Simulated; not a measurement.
**AlNH (doublet): one geometry, many settings at distance Al1–N2 = 2.075 Å**

What do other methods and options give for AlNH (doublet) at this geometry, and how long do they take?

The runs use an electronic-structure code, Gaussian basis; the settings change from run to run.

23 further runs of the same task are left out: 2 for a known fault of the program, 17 that didn't finish, 4 set aside as unsound or not needed.

### 1 The system

The geometry derives from a PBE0/def2-TZVP stationary point (not a proven minimum). One bond is set to the value named and the two fragments are kept rigid.

3 atoms, charge 0, spin multiplicity 2.

Atoms are counted from 1 here; the program's logs count them from 0.

Bond lengths: Al1–N2 2.075 Å, Al1–H3 1.580 Å. Angles: N2–Al1–H3 180.0°.

### 2 CASCI(1,3)/6-31G

in.yaml

```yaml
crystal:
  periodic: [false, false, false]
  atoms:
    - {symbol: Al, position_ang: [0.000000, 0.000000, 0.164968]}
    - {symbol: N, position_ang: [0.000000, 0.000000, -1.910032]}
    - {symbol: H, position_ang: [0.000000, 0.000000, 1.745063]}
basis:
  gaussian: {orbitals: 6-31G}
magnetization: {spin_polarized: false, initial_magnetization: 1}
correlation: {active_space: {window: {electrons: 1, orbitals: 3}, fixed_orbitals: true, states: [{multiplicity: 2, weights: [1, 0.5]}]}}
accuracy: high
scf: {lower_state_search: off}
```

Command:

```sh
> dft run in.yaml --threads 1 --pin off --events-out ev --progress --plain --max-ram 2393MiB
```

The log of the run:

```text
Functional definition: HF
  name "HF"
  cite "Fock, Z. Phys. 61, 126 (1930) doi:10.1007/BF01340294"
  parent pbe
  exchange = exact_x
  correlation = 0
these checks for a lower state are left out or cut short: stability, starts, cluster_reference, orbital_swaps, neighbouring_geometries, increment
525 factors; integrals over basis functions are off by at most 2.9e-9 eV
mean field evaluation 1: about -8070.5486 eV, gradient 3.1e1 eV
mean field evaluation 2: about -8070.5763 eV, gradient 3.1e1 eV
mean field evaluation 4: about -8073.8852 eV, gradient 3.9e0 eV
mean field evaluation 8: about -8074.4021 eV, gradient 4.6e-1 eV
mean field evaluation 16: about -8074.4097 eV, gradient 6.9e-7 eV
mean field -8074.40967878 eV, -296.7290826638 hartree, gradient 1.8e-8 eV, S^2 0.750000; 0 other end points of the search recorded, 0 dependent functions left out
reference -8074.40967878 eV, -296.7290826638 hartree; 11, 10 occupied and 13, 14 virtual orbitals, 525 factors
state -8074.40967878 eV, -296.7290826638 hartree
state -8068.30907485 eV, -296.5048896044 hartree
Total energy: -8072.37614414 eV, -296.6543516440 hartree
Checks for a lower state left out: stability, starts, cluster_reference, orbital_swaps, neighbouring_geometries, increment
```

Wall time 0.21 s (1 thread of Arm Neoverse V1, shared host).

From the report: 2 determinants; active occupations (of the averaged states) 0.67, 0.33, 0.00.

### 3 MP2 on ROHF/6-31G*

in.yaml

```yaml
crystal:
  periodic: [false, false, false]
  atoms:
    - {symbol: Al, position_ang: [0.000000, 0.000000, 0.164968]}
    - {symbol: N, position_ang: [0.000000, 0.000000, -1.910032]}
    - {symbol: H, position_ang: [0.000000, 0.000000, 1.745063]}
basis:
  gaussian: {orbitals: "6-31G*"}
magnetization: {spin_polarized: false, initial_magnetization: 1}
correlation: {method: mp2, electrons: all}
```

Launched as before.

The log of the run (excerpt; [...] marks lines left out):

```text
Functional definition: HF
  name "HF"
  cite "Fock, Z. Phys. 61, 126 (1930) doi:10.1007/BF01340294"
  parent pbe
[...]
332 factors; integrals over basis functions are off by at most 1.0e-3 eV
[...]
mean field -8074.98785088 eV, -296.7503300963 hartree, gradient 2.3e-6 eV, S^2 0.750000; 9 other end points of the search recorded, 0 dependent functions left out
[...]
unrestricted determinant -8076.22725532 eV, -296.7958773695 hartree, S^2 1.8940
reference -8074.98785088 eV, -296.7503300963 hartree; 11, 10 occupied and 25, 26 virtual orbitals, 332 factors
second order -5.80428150 eV of doubles, -0.06749063 eV of singles
Total energy: -8080.85962300 eV, -296.9661137420 hartree
```

Wall time 0.72 s (1 thread of Arm Neoverse V1, shared host).

### 4 MRCISD+Q(7,5)/6-31G

Changes to in.yaml since step 3:

```diff
@@ -7,4 +7,4 @@
 basis:
-  gaussian: {orbitals: "6-31G*"}
+  gaussian: {orbitals: 6-31G}
 magnetization: {spin_polarized: false, initial_magnetization: 1}
-correlation: {method: mp2, electrons: all}
+correlation: {method: fic_mrcisd_q, electrons: all, active_space: {window: {electrons: 7, orbitals: 5}}}
```

Same command.

The log of the run (excerpt; [...] marks lines left out):

```text
Functional definition: HF
  name "HF"
  cite "Fock, Z. Phys. 61, 126 (1930) doi:10.1007/BF01340294"
  parent pbe
[...]
302 factors; integrals over basis functions are off by at most 1.4e-4 eV
[...]
mean field -8074.40960350 eV, -296.7290798972 hartree, gradient 6.6e-7 eV, S^2 0.750000; 8 other end points of the search recorded, 0 dependent functions left out
reference -8074.40960350 eV, -296.7290798972 hartree; 11, 10 occupied and 13, 14 virtual orbitals, 302 factors
state -8075.57926844 eV, -296.7720642910 hartree
contracted CI cycle   1: correlation 0.00000000 eV, 0.0000000000 hartree, residual 1.41e1 eV
contracted CI cycle   2: correlation -2.98444124 eV, -0.1096761927 hartree, residual 3.74e0 eV
contracted CI cycle   3: correlation -3.28459628 eV, -0.1207066870 hartree, residual 1.51e0 eV
contracted CI cycle   4: correlation -3.34485403 eV, -0.1229211185 hartree, residual 7.06e-1 eV
[...]
contracted CI cycle   5: correlation -3.35944731 eV, -0.1234574116 hartree, residual 3.01e-1 eV
contracted CI cycle   6: correlation -3.36157667 eV, -0.1235356640 hartree, residual 1.30e-1 eV
contracted CI cycle   7: correlation -3.36199128 eV, -0.1235509007 hartree, residual 6.09e-2 eV
contracted CI cycle   8: correlation -3.36207722 eV, -0.1235540590 hartree, residual 2.61e-2 eV
contracted CI cycle   9: correlation -3.36209236 eV, -0.1235546153 hartree, residual 1.11e-2 eV
contracted CI cycle  10: correlation -3.36209485 eV, -0.1235547067 hartree, residual 4.12e-3 eV
contracted CI cycle  11: correlation -3.36209522 eV, -0.1235547206 hartree, residual 1.54e-3 eV
state -8075.57908696 eV, -296.7720576216 hartree; corrected -8079.34435687 eV, -296.9104287386 hartree
state -8075.57908696 eV, -296.7720576216 hartree; corrected -8079.34435687 eV, -296.9104287386 hartree
WARN: the results are in doubt because another end's mean lies 0.000 eV lower, and its corrected mean 0.008 eV higher
Total energy: -8079.34435687 eV, -296.9104287386 hartree
In doubt: another end's mean lies 0.000 eV lower, and its corrected mean 0.008 eV higher
```

It took 2 s on 1 thread of Arm Neoverse V1, shared host.

From the report: 50 determinants; active occupations 2.00, 2.00, 1.70, 1.00, 0.30. Mind the lines of doubt at the end of the log.

### 5 CASSCF(1,8)/def2-SVP

in.yaml

```yaml
crystal:
  periodic: [false, false, false]
  atoms:
    - {symbol: Al, position_ang: [0.000000, 0.000000, 0.164968]}
    - {symbol: N, position_ang: [0.000000, 0.000000, -1.910032]}
    - {symbol: H, position_ang: [0.000000, 0.000000, 1.745063]}
basis:
  gaussian: {orbitals: def2-SVP}
magnetization: {spin_polarized: false, initial_magnetization: 1}
correlation: {active_space: {window: {electrons: 1, orbitals: 8}, states: [{multiplicity: 2, weights: [0.5, 1]}]}}
```

The command is unchanged.

The log of the run (excerpt; [...] marks lines left out):

```text
Functional definition: HF
  name "HF"
  cite "Fock, Z. Phys. 61, 126 (1930) doi:10.1007/BF01340294"
  parent pbe
[...]
599 factors; integrals over basis functions are off by at most 1.1e-7 eV
[...]
mean field -8071.89227847 eV, -296.6365699088 hartree, gradient 2.3e-6 eV, S^2 0.750000; 9 other end points of the search recorded, 0 dependent functions left out
reference -8071.89227847 eV, -296.6365699088 hartree; 11, 10 occupied and 26, 27 virtual orbitals, 599 factors
state -8071.30882753 eV, -296.6151284821 hartree
state -8069.41009975 eV, -296.5453515232 hartree
Total energy: -8070.04300901 eV, -296.5686105095 hartree
```

It took 1.9 s on 1 thread of Arm Neoverse V1, shared host.

From the report: 8 determinants; active occupations (of the averaged states) 0.67, 0.33, 0.00, 0.00, 0.00, 0.00, 0.00, 0.00.

### 6 CCSDT(Q)/B on UHF/6-31G

in.yaml

```yaml
crystal:
  periodic: [false, false, false]
  atoms:
    - {symbol: Al, position_ang: [0.000000, 0.000000, 0.164968]}
    - {symbol: N, position_ang: [0.000000, 0.000000, -1.910032]}
    - {symbol: H, position_ang: [0.000000, 0.000000, 1.745063]}
basis:
  gaussian: {orbitals: 6-31G}
magnetization: {spin_polarized: true, initial_magnetization: 1}
correlation: {method: ccsdt_q_b, electrons: valence}
scf: {omitted_lower_state_checks: [cluster_reference]}
```

Launched as before.

The log of the run (excerpt; [...] marks lines left out):

```text
Functional definition: HF
  name "HF"
  cite "Fock, Z. Phys. 61, 126 (1930) doi:10.1007/BF01340294"
  parent pbe
[...]
504 factors; integrals over basis functions are off by at most 5.7e-8 eV
[...]
mean field -8075.73123847 eV, -296.7776490864 hartree, gradient 2.6e-6 eV, S^2 1.928923; 9 other end points of the search recorded, 0 dependent functions left out
6 core orbitals not correlated: weight in the atoms' cores, before any rotation towards them, 1.000 or more for the frozen orbitals, at most 0.000 for the correlated occupied ones
reference -8075.73123847 eV, -296.7776490864 hartree; 5, 4 occupied and 13, 14 virtual orbitals, 504 factors
second order -2.05358743 eV of doubles, -0.00000000 eV of singles
cycle   1  -2.41330143 eV  change   -3.6e-1 eV  update   1.0e-1
[...]
cycle  31  -3.62834355 eV  change   -3.2e-7 eV  update   2.1e-7
perturbative correction -0.04722529 eV, -0.0017354974 hartree
Total energy: -8079.40680731 eV, -296.9127237501 hartree
Checks for a lower state left out: cluster_reference
```

Wall time 4.2 s (1 thread of Arm Neoverse V1, shared host).

From the report: ⟨S²⟩ of the determinant 1.929 (pure doublet: 0.75); correlation -3.6756 eV; T1 0.136; largest double amplitude 0.26. The determinant is far from a pure spin state, so its energy mixes those of several spin states (harmless only where they are near-degenerate, as at dissociation).

### 7 CASSCF(3,10)/6-31G

in.yaml

```yaml
crystal:
  periodic: [false, false, false]
  atoms:
    - {symbol: Al, position_ang: [0.000000, 0.000000, 0.164968]}
    - {symbol: N, position_ang: [0.000000, 0.000000, -1.910032]}
    - {symbol: H, position_ang: [0.000000, 0.000000, 1.745063]}
basis:
  gaussian: {orbitals: 6-31G}
magnetization: {spin_polarized: false, initial_magnetization: 1}
correlation: {active_space: {window: {electrons: 3, orbitals: 10}}}
```

Same command.

The log of the run:

```text
Functional definition: HF
  name "HF"
  cite "Fock, Z. Phys. 61, 126 (1930) doi:10.1007/BF01340294"
  parent pbe
  exchange = exact_x
  correlation = 0
302 factors; integrals over basis functions are off by at most 1.4e-4 eV
mean field evaluation 1: about -8070.5646 eV, gradient 3.1e1 eV
mean field evaluation 2: about -8070.5850 eV, gradient 3.1e1 eV
mean field evaluation 4: about -8073.8862 eV, gradient 3.9e0 eV
mean field evaluation 8: about -8074.4033 eV, gradient 4.7e-1 eV
mean field evaluation 16: about -8074.4096 eV, gradient 8.8e-7 eV
mean field evaluation 32: about -8070.5269 eV, gradient 1.7e1 eV
mean field evaluation 64: about -8072.1321 eV, gradient 1.3e0 eV
mean field evaluation 96: about -8074.3894 eV, gradient 2.0e0 eV
mean field evaluation 128: about -8073.0748 eV, gradient 1.6e0 eV
mean field -8074.40960350 eV, -296.7290798972 hartree, gradient 6.6e-7 eV, S^2 0.750000; 8 other end points of the search recorded, 0 dependent functions left out
reference -8074.40960350 eV, -296.7290798972 hartree; 11, 10 occupied and 13, 14 virtual orbitals, 302 factors
state -8075.88880634 eV, -296.7834395988 hartree
Total energy: -8075.88880634 eV, -296.7834395988 hartree
```

Wall time 15 s (1 thread of Arm Neoverse V1, shared host).

From the report: 450 determinants; active occupations 1.76, 0.98, 0.23, 0.02, 0.00, 0.00, 0.00, 0.00, 0.00, 0.00.

### 8 The runs in one table

Where basis and cores are those of an earlier FCI/6-31G run (-8079.4054 eV), and the state is the same kind, the miss against it is given. † marks a result that the program doubts.

| level | correlated | functions | energy (eV) | from FCI (meV) | time |
| --- | --- | --- | --- | --- | --- |
| CASCI(1,3)/6-31G (mean of several states) |  | 24 | -8072.3761 |  | 0.21 s |
| MP2 on ROHF/6-31G* | all | 36 | -8080.8596 |  | 0.72 s |
| MRCISD+Q(7,5)/6-31G † | all | 24 | -8079.3444 |  | 2 s |
| CASSCF(1,8)/def2-SVP (mean of several states) |  | 37 | -8070.0430 |  | 1.9 s |
| CCSDT(Q)/B on UHF/6-31G | valence | 24 | -8079.4068 | -1.4 | 4.2 s |
| CASSCF(3,10)/6-31G |  | 24 | -8075.8888 | 3516.6 | 15 s |

### 9 Summary of results

```
quantity                                              value
    runs                                                  6
quickest  CASCI(1,3)/6-31G (mean of several states), 0.21 s
 slowest                           CASSCF(3,10)/6-31G, 15 s
```

In words: Total energies in different bases, with other cores or another treatment of relativity can't be set against each other. CASSCF(3,10)/6-31G took 69 times as long as CASCI(1,3)/6-31G (mean of several states); the jobs differ in more than the method. Hartree-Fock, CASSCF and CASCI lack dynamic correlation by design.
